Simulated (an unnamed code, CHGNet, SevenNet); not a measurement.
## 1T (CdI2-type) ZrS₂: properties by level of theory

Reference values: lattice constant a 3.662 Å (measured, temperature not stated, not corrected to a static lattice; as tabulated in Björkman (2014), arXiv:1406.2436); lattice parameter c 5.805 Å (measured, temperature not stated, zero-point anharmonic expansion removed (computed with revB86b-DF2); no thermal correction; as tabulated in Björkman (2014), arXiv:1406.2436).

```json
[
 {"level (code)": "CHGNet-r²SCAN (CHGNet)", "equilibrium lattice constant a (Å)": "(withheld)", "c axis length (Å)": "6.285"},
 {"level (code)": "SevenNet-0 (SevenNet)", "equilibrium lattice constant a (Å)": "3.688", "c axis length (Å)": "6.701"},
 {"level (code)": "LDA (unnamed code)", "equilibrium lattice constant a (Å)": "3.595", "c axis length (Å)": "5.653"},
 {"level (code)": "PBEsol (unnamed code)", "equilibrium lattice constant a (Å)": "3.627", "c axis length (Å)": "(withheld)"},
 {"level (code)": "r²SCAN+rVV10 (unnamed code)", "equilibrium lattice constant a (Å)": "3.674", "c axis length (Å)": "5.860"}
]
```

Task: Complete the blanks.

Result: 
- CHGNet-r²SCAN (CHGNet), equilibrium lattice constant a (Å): 3.715
- PBEsol (unnamed code), c axis length (Å): 5.886

Differences from the reference values (errors of the level alone only where the reference is corrected to a static lattice):

```csv
level,lattice constant a (%),lattice parameter c (%)
CHGNet-r²SCAN,+1.45,+8.27
SevenNet-0,+0.71,+15.4
LDA,-1.83,-2.62
PBEsol,-0.96,+1.40
r²SCAN+rVV10,+0.33,+0.95
```

Nearest: lattice constant a, not ranked (reference at room or unstated temperature); lattice parameter c, not ranked (reference at room or unstated temperature).

Machine-learned potentials (CHGNet-r²SCAN, SevenNet-0) are trained on DFT data, which may include these solids.

Caveats: the cell comes from a level without a dispersion term, which matters for the spacing of layers, chains or molecules (LDA, PBEsol, and the two machine-learned potentials, whose training data have no dispersion term either). The unnamed code's density-functional and Hartree–Fock values are scalar-relativistic unless marked +SOC, with PAW data made under PBE.

Differences are worked out from the printed values.
